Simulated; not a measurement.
# Al2 (triplet): wB97M-V, B2PLYP over a scan of the distance Al1–Al2, cc-pVDZ

Aim: run Al2 (triplet) with these functionals over a scan of the distance Al1–Al2, and hold them against the top wave-function level at the same points.

The runs use an electronic-structure code, Gaussian basis; cc-pVDZ, all electrons in the functionals, frozen cores in the correlation of double hybrids and RPA.

To be run: wB97M-V, B2PLYP, at 2.004 Å; 2.179 Å; 2.479 Å; 2.719 Å; 3.047 Å; 3.488 Å; 4.007 Å; 4.695 Å; 5.462 Å; 6.718 Å; 8.404 Å.

22 further runs of the same task are left out: 13 that didn't finish, 9 set aside as unsound or not needed.

**1. What is computed**

The geometry derives from a PBE0/def2-TZVP stationary point (not a proven minimum). One bond is set to the value named and the two fragments are kept rigid.

2 atoms, charge 0, spin multiplicity 3.

Atoms are counted from 1 here; the program's logs count them from 0.

Bond lengths: Al1–Al2 2.479 Å.

No dispersion term is added; wB97M-V holds VV10 nonlocal correlation.

The geometry shown and the zero of energy belong to the point 2.479 Å. The yardstick, FCI, and other wave-function levels (R restricted, U unrestricted, valence and pair active spaces) come from earlier runs.

**2. wB97M-V, 2.004 Å**

File in.yaml:

```yaml
crystal:
  periodic: [false, false, false]
  atoms:
    - {symbol: Al, position_ang: [0.000000, 0.000000, 0.000000]}
    - {symbol: Al, position_ang: [0.000000, 0.000000, 2.004000]}
basis:
  gaussian: {orbitals: cc-pVDZ}
magnetization: {spin_polarized: true, initial_magnetization: 2}
hamiltonian: {xc: {name: wB97M-V}}
output: {forces: true, orbitals: {seedname: orbitals}}
```

The run is started by

```sh
$ dft run in.yaml --threads 1 --pin off --events-out ev --progress --plain --max-ram 2393MiB
```

The program printed, cut to the lines that bear on the results:

```text
Functional definition: wB97M-V
  name "wB97M-V"
  cite "Mardirossian & Head-Gordon, J. Chem. Phys. 144, 214110 (2016) doi:10.1063/1.4952647"
  cite "Becke, J. Chem. Phys. 107, 8554 (1997) doi:10.1063/1.475007"
  cite "Vydrov & Van Voorhis, J. Chem. Phys. 133, 244103 (2010) doi:10.1063/1.3521275"
  # Of w^i u^j: cxij and so on, Table III.
[...]
  gx(w, u) = 1 - cx + cx01*u + cx10*w
  gss(w, u) = css00 + css04*u^4 + css10*w + css20*w^2 + css43*w^4*u^3
  gos(w, u) = cos00 + cos10*w + (cos20 + cos21*u)*w^2 + (cos60 + cos61*u)*w^6
[...]
      + integral(e_c_pw_mod_opposite_spin*gos(b97_w_opposite, b97_u_opposite)) + vv10(b, c)
364 factors; integrals over basis functions are off by at most 9.4e-4 eV
131 factors; integrals over basis functions are off by at most 9.9e-6 eV
[...]
mean field -13188.95279223 eV, -484.6850753212 hartree, gradient 1.8e-5 eV, S^2 2.002019; 2 other end points of the search recorded, 0 dependent functions left out
[...]
reference -13188.95282043 eV, -484.6850763576 hartree; 14, 12 occupied and 22, 24 virtual orbitals, 364 factors
Total energy: -13188.95282043 eV, -484.6850763576 hartree
Atom 0 at     0.000000     0.000000     0.000000 Å, force     0.000000    -0.000000    -7.402692 eV/Å
Atom 1 at     0.000000     0.000000     2.004000 Å, force    -0.000000     0.000000     7.402692 eV/Å
Dipole moment:     0.000000    -0.000000     0.000000 e Å
```

Run time: 6 s. Hardware: 1 thread of Arm Neoverse V1, shared host.

From the report: ⟨S²⟩ of the determinant 2.002 (pure triplet: 2.00).

**3. wB97M-V, 2.179 Å**

Changes to in.yaml since step 2:

```diff
@@ -4,3 +4,3 @@
     - {symbol: Al, position_ang: [0.000000, 0.000000, 0.000000]}
-    - {symbol: Al, position_ang: [0.000000, 0.000000, 2.004000]}
+    - {symbol: Al, position_ang: [0.000000, 0.000000, 2.179000]}
 basis:
```

The command is unchanged.

The program printed, cut to the lines that bear on the results:

```text
Functional definition: wB97M-V
  name "wB97M-V"
  cite "Mardirossian & Head-Gordon, J. Chem. Phys. 144, 214110 (2016) doi:10.1063/1.4952647"
  cite "Becke, J. Chem. Phys. 107, 8554 (1997) doi:10.1063/1.475007"
  cite "Vydrov & Van Voorhis, J. Chem. Phys. 133, 244103 (2010) doi:10.1063/1.3521275"
  # Of w^i u^j: cxij and so on, Table III.
[...]
  gx(w, u) = 1 - cx + cx01*u + cx10*w
  gss(w, u) = css00 + css04*u^4 + css10*w + css20*w^2 + css43*w^4*u^3
  gos(w, u) = cos00 + cos10*w + (cos20 + cos21*u)*w^2 + (cos60 + cos61*u)*w^6
[...]
      + integral(e_c_pw_mod_opposite_spin*gos(b97_w_opposite, b97_u_opposite)) + vv10(b, c)
364 factors; integrals over basis functions are off by at most 9.8e-4 eV
131 factors; integrals over basis functions are off by at most 1.0e-5 eV
[...]
mean field -13189.88372163 eV, -484.7192863456 hartree, gradient 1.0e-5 eV, S^2 2.001922; 2 other end points of the search recorded, 0 dependent functions left out
[...]
reference -13189.88375000 eV, -484.7192873881 hartree; 14, 12 occupied and 22, 24 virtual orbitals, 364 factors
Total energy: -13189.88375000 eV, -484.7192873881 hartree
Atom 0 at     0.000000     0.000000     0.000000 Å, force     0.000000     0.000000    -3.566706 eV/Å
Atom 1 at     0.000000     0.000000     2.179000 Å, force     0.000000    -0.000000     3.566706 eV/Å
Dipole moment:    -0.000000    -0.000000    -0.000000 e Å
```

Run time: 6 s. Hardware: 1 thread of Arm Neoverse V1, shared host.

From the report: ⟨S²⟩ of the determinant 2.002 (pure triplet: 2.00).

**4. wB97M-V, 2.479 Å**

File in.yaml:

```yaml
crystal:
  periodic: [false, false, false]
  atoms:
    - {symbol: Al, position_ang: [0.000000, 0.000000, 0.000000]}
    - {symbol: Al, position_ang: [0.000000, 0.000000, 2.478843]}
basis:
  gaussian: {orbitals: cc-pVDZ}
magnetization: {spin_polarized: true, initial_magnetization: 2}
hamiltonian: {xc: {name: wB97M-V}}
output: {orbitals: {seedname: orbitals}}
```

Same command.

The program printed, cut to the lines that bear on the results:

```text
Functional definition: wB97M-V
  name "wB97M-V"
  cite "Mardirossian & Head-Gordon, J. Chem. Phys. 144, 214110 (2016) doi:10.1063/1.4952647"
  cite "Becke, J. Chem. Phys. 107, 8554 (1997) doi:10.1063/1.475007"
  cite "Vydrov & Van Voorhis, J. Chem. Phys. 133, 244103 (2010) doi:10.1063/1.3521275"
  # Of w^i u^j: cxij and so on, Table III.
[...]
  gx(w, u) = 1 - cx + cx01*u + cx10*w
  gss(w, u) = css00 + css04*u^4 + css10*w + css20*w^2 + css43*w^4*u^3
  gos(w, u) = cos00 + cos10*w + (cos20 + cos21*u)*w^2 + (cos60 + cos61*u)*w^6
[...]
      + integral(e_c_pw_mod_opposite_spin*gos(b97_w_opposite, b97_u_opposite)) + vv10(b, c)
364 factors; integrals over basis functions are off by at most 8.1e-4 eV
131 factors; integrals over basis functions are off by at most 1.0e-5 eV
[...]
mean field -13190.39353845 eV, -484.7380217682 hartree, gradient 2.5e-6 eV, S^2 2.001900; 1 other end points of the search recorded, 0 dependent functions left out
reference -13190.39356713 eV, -484.7380228223 hartree; 14, 12 occupied and 22, 24 virtual orbitals, 364 factors
Total energy: -13190.39356713 eV, -484.7380228223 hartree
```

It took 7.5 s on 1 thread of Arm Neoverse V1, shared host.

From the report: ⟨S²⟩ of the determinant 2.002 (pure triplet: 2.00).

**5. wB97M-V, 2.719 Å**

Changes to in.yaml since step 4:

```diff
@@ -4,3 +4,3 @@
     - {symbol: Al, position_ang: [0.000000, 0.000000, 0.000000]}
-    - {symbol: Al, position_ang: [0.000000, 0.000000, 2.478843]}
+    - {symbol: Al, position_ang: [0.000000, 0.000000, 2.719000]}
 basis:
```

Same command.

The program printed, cut to the lines that bear on the results:

```text
Functional definition: wB97M-V
  name "wB97M-V"
  cite "Mardirossian & Head-Gordon, J. Chem. Phys. 144, 214110 (2016) doi:10.1063/1.4952647"
  cite "Becke, J. Chem. Phys. 107, 8554 (1997) doi:10.1063/1.475007"
  cite "Vydrov & Van Voorhis, J. Chem. Phys. 133, 244103 (2010) doi:10.1063/1.3521275"
  # Of w^i u^j: cxij and so on, Table III.
[...]
  gx(w, u) = 1 - cx + cx01*u + cx10*w
  gss(w, u) = css00 + css04*u^4 + css10*w + css20*w^2 + css43*w^4*u^3
  gos(w, u) = cos00 + cos10*w + (cos20 + cos21*u)*w^2 + (cos60 + cos61*u)*w^6
[...]
      + integral(e_c_pw_mod_opposite_spin*gos(b97_w_opposite, b97_u_opposite)) + vv10(b, c)
364 factors; integrals over basis functions are off by at most 7.6e-4 eV
131 factors; integrals over basis functions are off by at most 1.1e-5 eV
[...]
mean field -13190.49962949 eV, -484.7419205418 hartree, gradient 2.1e-6 eV, S^2 2.004240; 3 other end points of the search recorded, 0 dependent functions left out
reference -13190.49965901 eV, -484.7419216268 hartree; 14, 12 occupied and 22, 24 virtual orbitals, 364 factors
Total energy: -13190.49965901 eV, -484.7419216268 hartree
```

Run time: 14 s. Hardware: 1 thread of Arm Neoverse V1, shared host.

From the report: ⟨S²⟩ of the determinant 2.004 (pure triplet: 2.00).

From 2.479 Å: -0.106 eV.

**6. wB97M-V, 3.047 Å**

File in.yaml:

```yaml
crystal:
  periodic: [false, false, false]
  atoms:
    - {symbol: Al, position_ang: [0.000000, 0.000000, 0.000000]}
    - {symbol: Al, position_ang: [0.000000, 0.000000, 3.047000]}
basis:
  gaussian: {orbitals: cc-pVDZ}
magnetization: {spin_polarized: true, initial_magnetization: 2}
hamiltonian: {xc: {name: wB97M-V}}
output: {forces: true, orbitals: {seedname: orbitals}}
```

Launched as before.

The program printed, cut to the lines that bear on the results:

```text
Functional definition: wB97M-V
  name "wB97M-V"
  cite "Mardirossian & Head-Gordon, J. Chem. Phys. 144, 214110 (2016) doi:10.1063/1.4952647"
  cite "Becke, J. Chem. Phys. 107, 8554 (1997) doi:10.1063/1.475007"
  cite "Vydrov & Van Voorhis, J. Chem. Phys. 133, 244103 (2010) doi:10.1063/1.3521275"
  # Of w^i u^j: cxij and so on, Table III.
[...]
  gx(w, u) = 1 - cx + cx01*u + cx10*w
  gss(w, u) = css00 + css04*u^4 + css10*w + css20*w^2 + css43*w^4*u^3
  gos(w, u) = cos00 + cos10*w + (cos20 + cos21*u)*w^2 + (cos60 + cos61*u)*w^6
[...]
      + integral(e_c_pw_mod_opposite_spin*gos(b97_w_opposite, b97_u_opposite)) + vv10(b, c)
364 factors; integrals over basis functions are off by at most 1.1e-3 eV
131 factors; integrals over basis functions are off by at most 1.2e-5 eV
[...]
mean field -13190.37999245 eV, -484.7375239617 hartree, gradient 6.1e-6 eV, S^2 2.004131; 3 other end points of the search recorded, 0 dependent functions left out
[...]
reference -13190.38002264 eV, -484.7375250713 hartree; 14, 12 occupied and 22, 24 virtual orbitals, 364 factors
Total energy: -13190.38002264 eV, -484.7375250713 hartree
Atom 0 at     0.000000     0.000000     0.000000 Å, force    -0.000000     0.000000     0.693190 eV/Å
Atom 1 at     0.000000     0.000000     3.047000 Å, force    -0.000000    -0.000000    -0.693190 eV/Å
Dipole moment:     0.000000    -0.000000    -0.000000 e Å
```

It took 6.5 s on 1 thread of Arm Neoverse V1, shared host.

From the report: ⟨S²⟩ of the determinant 2.004 (pure triplet: 2.00).

From 2.479 Å: +0.014 eV.

**7. wB97M-V, 3.488 Å**

Changes to in.yaml since step 6:

```diff
@@ -4,3 +4,3 @@
     - {symbol: Al, position_ang: [0.000000, 0.000000, 0.000000]}
-    - {symbol: Al, position_ang: [0.000000, 0.000000, 3.047000]}
+    - {symbol: Al, position_ang: [0.000000, 0.000000, 3.488000]}
 basis:
```

The command is unchanged.

The program printed, cut to the lines that bear on the results:

```text
Functional definition: wB97M-V
  name "wB97M-V"
  cite "Mardirossian & Head-Gordon, J. Chem. Phys. 144, 214110 (2016) doi:10.1063/1.4952647"
  cite "Becke, J. Chem. Phys. 107, 8554 (1997) doi:10.1063/1.475007"
  cite "Vydrov & Van Voorhis, J. Chem. Phys. 133, 244103 (2010) doi:10.1063/1.3521275"
  # Of w^i u^j: cxij and so on, Table III.
[...]
  gx(w, u) = 1 - cx + cx01*u + cx10*w
  gss(w, u) = css00 + css04*u^4 + css10*w + css20*w^2 + css43*w^4*u^3
  gos(w, u) = cos00 + cos10*w + (cos20 + cos21*u)*w^2 + (cos60 + cos61*u)*w^6
[...]
      + integral(e_c_pw_mod_opposite_spin*gos(b97_w_opposite, b97_u_opposite)) + vv10(b, c)
364 factors; integrals over basis functions are off by at most 9.5e-4 eV
131 factors; integrals over basis functions are off by at most 1.2e-5 eV
[...]
mean field -13189.99981087 eV, -484.7235525463 hartree, gradient 8.0e-6 eV, S^2 2.003666; 3 other end points of the search recorded, 0 dependent functions left out
[...]
reference -13189.99984198 eV, -484.7235536896 hartree; 14, 12 occupied and 22, 24 virtual orbitals, 364 factors
Total energy: -13189.99984198 eV, -484.7235536896 hartree
Atom 0 at     0.000000     0.000000     0.000000 Å, force    -0.000000    -0.000000     0.945120 eV/Å
Atom 1 at     0.000000     0.000000     3.488000 Å, force    -0.000000    -0.000000    -0.945120 eV/Å
Dipole moment:    -0.000000    -0.000000    -0.000000 e Å
```

Wall time 7 s (1 thread of Arm Neoverse V1, shared host).

From the report: ⟨S²⟩ of the determinant 2.004 (pure triplet: 2.00).

From 2.479 Å: +0.394 eV.

**8. wB97M-V, 4.007 Å**

Changes to in.yaml since step 7:

```diff
@@ -4,3 +4,3 @@
     - {symbol: Al, position_ang: [0.000000, 0.000000, 0.000000]}
-    - {symbol: Al, position_ang: [0.000000, 0.000000, 3.488000]}
+    - {symbol: Al, position_ang: [0.000000, 0.000000, 4.007000]}
 basis:
```

The command is unchanged.

The program printed, cut to the lines that bear on the results:

```text
Functional definition: wB97M-V
  name "wB97M-V"
  cite "Mardirossian & Head-Gordon, J. Chem. Phys. 144, 214110 (2016) doi:10.1063/1.4952647"
  cite "Becke, J. Chem. Phys. 107, 8554 (1997) doi:10.1063/1.475007"
  cite "Vydrov & Van Voorhis, J. Chem. Phys. 133, 244103 (2010) doi:10.1063/1.3521275"
  # Of w^i u^j: cxij and so on, Table III.
[...]
  gx(w, u) = 1 - cx + cx01*u + cx10*w
  gss(w, u) = css00 + css04*u^4 + css10*w + css20*w^2 + css43*w^4*u^3
  gos(w, u) = cos00 + cos10*w + (cos20 + cos21*u)*w^2 + (cos60 + cos61*u)*w^6
[...]
      + integral(e_c_pw_mod_opposite_spin*gos(b97_w_opposite, b97_u_opposite)) + vv10(b, c)
364 factors; integrals over basis functions are off by at most 8.9e-4 eV
131 factors; integrals over basis functions are off by at most 1.2e-5 eV
[...]
mean field -13189.54991177 eV, -484.7070190596 hartree, gradient 4.7e-8 eV, S^2 2.002828; 7 other end points of the search recorded, 0 dependent functions left out
[...]
reference -13189.54994449 eV, -484.7070202618 hartree; 14, 12 occupied and 22, 24 virtual orbitals, 364 factors
Total energy: -13189.54994449 eV, -484.7070202618 hartree
Atom 0 at     0.000000     0.000000     0.000000 Å, force     0.000000     0.000000     0.609054 eV/Å
Atom 1 at     0.000000     0.000000     4.007000 Å, force    -0.000000     0.000000    -0.609054 eV/Å
Dipole moment:    -0.000000    -0.000000     0.308419 e Å
```

It took 25 s on 1 thread of Arm Neoverse V1, shared host.

From the report: ⟨S²⟩ of the determinant 2.003 (pure triplet: 2.00).

From 2.479 Å: +0.844 eV.

**9. wB97M-V, 4.695 Å**

Changes to in.yaml since step 8:

```diff
@@ -4,3 +4,3 @@
     - {symbol: Al, position_ang: [0.000000, 0.000000, 0.000000]}
-    - {symbol: Al, position_ang: [0.000000, 0.000000, 4.007000]}
+    - {symbol: Al, position_ang: [0.000000, 0.000000, 4.695000]}
 basis:
```

Same command.

The program printed, cut to the lines that bear on the results:

```text
Functional definition: wB97M-V
  name "wB97M-V"
  cite "Mardirossian & Head-Gordon, J. Chem. Phys. 144, 214110 (2016) doi:10.1063/1.4952647"
  cite "Becke, J. Chem. Phys. 107, 8554 (1997) doi:10.1063/1.475007"
  cite "Vydrov & Van Voorhis, J. Chem. Phys. 133, 244103 (2010) doi:10.1063/1.3521275"
  # Of w^i u^j: cxij and so on, Table III.
[...]
  gx(w, u) = 1 - cx + cx01*u + cx10*w
  gss(w, u) = css00 + css04*u^4 + css10*w + css20*w^2 + css43*w^4*u^3
  gos(w, u) = cos00 + cos10*w + (cos20 + cos21*u)*w^2 + (cos60 + cos61*u)*w^6
[...]
      + integral(e_c_pw_mod_opposite_spin*gos(b97_w_opposite, b97_u_opposite)) + vv10(b, c)
364 factors; integrals over basis functions are off by at most 2.1e-4 eV
132 factors; integrals over basis functions are off by at most 1.9e-5 eV
[...]
mean field -13189.29752009 eV, -484.6977438363 hartree, gradient 2.3e-7 eV, S^2 2.001582; 6 other end points of the search recorded, 0 dependent functions left out
[...]
reference -13189.29755508 eV, -484.6977451223 hartree; 14, 12 occupied and 22, 24 virtual orbitals, 364 factors
Total energy: -13189.29755508 eV, -484.6977451223 hartree
Atom 0 at     0.000000     0.000000     0.000000 Å, force    -0.000000     0.000000     0.210790 eV/Å
Atom 1 at     0.000000     0.000000     4.695000 Å, force     0.000000     0.000000    -0.210790 eV/Å
Dipole moment:    -0.000000     0.000000    -0.293842 e Å
```

Run time: 23 s. Hardware: 1 thread of Arm Neoverse V1, shared host.

From the report: ⟨S²⟩ of the determinant 2.002 (pure triplet: 2.00).

From 2.479 Å: +1.096 eV.

**10. wB97M-V, 5.462 Å**

File in.yaml:

```yaml
crystal:
  periodic: [false, false, false]
  atoms:
    - {symbol: Al, position_ang: [0.000000, 0.000000, 0.000000]}
    - {symbol: Al, position_ang: [0.000000, 0.000000, 5.462000]}
basis:
  gaussian: {orbitals: cc-pVDZ}
magnetization: {spin_polarized: true, initial_magnetization: 2}
hamiltonian: {xc: {name: wB97M-V}}
output: {orbitals: {seedname: orbitals}}
```

Launched as before.

The program printed, cut to the lines that bear on the results:

```text
Functional definition: wB97M-V
  name "wB97M-V"
  cite "Mardirossian & Head-Gordon, J. Chem. Phys. 144, 214110 (2016) doi:10.1063/1.4952647"
  cite "Becke, J. Chem. Phys. 107, 8554 (1997) doi:10.1063/1.475007"
  cite "Vydrov & Van Voorhis, J. Chem. Phys. 133, 244103 (2010) doi:10.1063/1.3521275"
  # Of w^i u^j: cxij and so on, Table III.
[...]
  gx(w, u) = 1 - cx + cx01*u + cx10*w
  gss(w, u) = css00 + css04*u^4 + css10*w + css20*w^2 + css43*w^4*u^3
  gos(w, u) = cos00 + cos10*w + (cos20 + cos21*u)*w^2 + (cos60 + cos61*u)*w^6
[...]
      + integral(e_c_pw_mod_opposite_spin*gos(b97_w_opposite, b97_u_opposite)) + vv10(b, c)
364 factors; integrals over basis functions are off by at most 1.8e-4 eV
132 factors; integrals over basis functions are off by at most 1.9e-5 eV
[...]
mean field -13189.20020658 eV, -484.6941676307 hartree, gradient 2.6e-6 eV, S^2 2.001191; 6 other end points of the search recorded, 0 dependent functions left out
reference -13189.20024338 eV, -484.6941689833 hartree; 14, 12 occupied and 22, 24 virtual orbitals, 364 factors
Total energy: -13189.20024338 eV, -484.6941689833 hartree
```

Run time: 23 s. Hardware: 1 thread of Arm Neoverse V1, shared host.

From the report: ⟨S²⟩ of the determinant 2.001 (pure triplet: 2.00).

From 2.479 Å: +1.193 eV.

**11. wB97M-V, 6.718 Å**

Changes to in.yaml since step 10:

```diff
@@ -4,3 +4,3 @@
     - {symbol: Al, position_ang: [0.000000, 0.000000, 0.000000]}
-    - {symbol: Al, position_ang: [0.000000, 0.000000, 5.462000]}
+    - {symbol: Al, position_ang: [0.000000, 0.000000, 6.718000]}
 basis:
```

The command is unchanged.

The program printed, cut to the lines that bear on the results:

```text
Functional definition: wB97M-V
  name "wB97M-V"
  cite "Mardirossian & Head-Gordon, J. Chem. Phys. 144, 214110 (2016) doi:10.1063/1.4952647"
  cite "Becke, J. Chem. Phys. 107, 8554 (1997) doi:10.1063/1.475007"
  cite "Vydrov & Van Voorhis, J. Chem. Phys. 133, 244103 (2010) doi:10.1063/1.3521275"
  # Of w^i u^j: cxij and so on, Table III.
[...]
  gx(w, u) = 1 - cx + cx01*u + cx10*w
  gss(w, u) = css00 + css04*u^4 + css10*w + css20*w^2 + css43*w^4*u^3
  gos(w, u) = cos00 + cos10*w + (cos20 + cos21*u)*w^2 + (cos60 + cos61*u)*w^6
[...]
      + integral(e_c_pw_mod_opposite_spin*gos(b97_w_opposite, b97_u_opposite)) + vv10(b, c)
364 factors; integrals over basis functions are off by at most 2.8e-4 eV
132 factors; integrals over basis functions are off by at most 1.9e-5 eV
[...]
mean field -13189.15982500 eV, -484.6926836353 hartree, gradient 2.0e-6 eV, S^2 2.001088; 5 other end points of the search recorded, 0 dependent functions left out
reference -13189.15986430 eV, -484.6926850794 hartree; 14, 12 occupied and 22, 24 virtual orbitals, 364 factors
Total energy: -13189.15986430 eV, -484.6926850794 hartree
```

It took 37 s on 1 thread of Arm Neoverse V1, shared host.

From the report: ⟨S²⟩ of the determinant 2.001 (pure triplet: 2.00).

From 2.479 Å: +1.234 eV.

**12. wB97M-V, 8.404 Å**

File in.yaml:

```yaml
crystal:
  periodic: [false, false, false]
  atoms:
    - {symbol: Al, position_ang: [0.000000, 0.000000, 0.000000]}
    - {symbol: Al, position_ang: [0.000000, 0.000000, 8.404000]}
basis:
  gaussian: {orbitals: cc-pVDZ}
magnetization: {spin_polarized: true, initial_magnetization: 2}
hamiltonian: {xc: {name: wB97M-V}}
output: {forces: true, orbitals: {seedname: orbitals}}
```

Launched as before.

The program printed, cut to the lines that bear on the results:

```text
Functional definition: wB97M-V
  name "wB97M-V"
  cite "Mardirossian & Head-Gordon, J. Chem. Phys. 144, 214110 (2016) doi:10.1063/1.4952647"
  cite "Becke, J. Chem. Phys. 107, 8554 (1997) doi:10.1063/1.475007"
  cite "Vydrov & Van Voorhis, J. Chem. Phys. 133, 244103 (2010) doi:10.1063/1.3521275"
  # Of w^i u^j: cxij and so on, Table III.
[...]
  gx(w, u) = 1 - cx + cx01*u + cx10*w
  gss(w, u) = css00 + css04*u^4 + css10*w + css20*w^2 + css43*w^4*u^3
  gos(w, u) = cos00 + cos10*w + (cos20 + cos21*u)*w^2 + (cos60 + cos61*u)*w^6
[...]
      + integral(e_c_pw_mod_opposite_spin*gos(b97_w_opposite, b97_u_opposite)) + vv10(b, c)
364 factors; integrals over basis functions are off by at most 8.8e-5 eV
132 factors; integrals over basis functions are off by at most 2.1e-5 eV
[...]
mean field -13189.14741444 eV, -484.6922275554 hartree, gradient 8.5e-9 eV, S^2 2.001081; 12 other end points of the search recorded, 0 dependent functions left out
[...]
reference -13189.14745743 eV, -484.6922291354 hartree; 14, 12 occupied and 22, 24 virtual orbitals, 364 factors
Total energy: -13189.14745743 eV, -484.6922291354 hartree
Atom 0 at     0.000000     0.000000     0.000000 Å, force     0.000000    -0.000000     0.002593 eV/Å
Atom 1 at     0.000000     0.000000     8.404000 Å, force    -0.000000     0.000000    -0.002593 eV/Å
Dipole moment:     0.000000     0.000000    -0.007553 e Å
```

Wall time 91 s (1 thread of Arm Neoverse V1, shared host).

From the report: ⟨S²⟩ of the determinant 2.001 (pure triplet: 2.00).

From 2.479 Å: +1.246 eV.

(Continued in part 2 of 2.)
